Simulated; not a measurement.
**Question.** BeTe (zinc blende, F-43m) is relaxed with PBEsol (plane waves, PAW). What lattice parameters of the conventional cell result?

**Answer.** a = 5.605 Å.

**Question.** Is it a metal or does it have a gap at this level?

**Answer.** A gap of 1.84 eV, indirect.

Measured, for comparison: gap (eV) 2.80 [temperature not stated; as given in arXiv:1807.05623] against 1.84 (no spin–orbit coupling); a (Å) 5.626 [temperature not stated; as given in Fabio Bernardini, Maria Peressi, Vincenzo Fiorentini, Physical review. B, Condensed matter (2000), arXiv:cond-mat/0007180] against 5.605. The calculation is for a static lattice.

The cell was relaxed with PBEsol under the symmetry of its start. The volume moved by 26 % from the start of the relaxation. Spin–orbit coupling is left out wherever it is not named.

Potentials: the later of the program's two PAW sets.
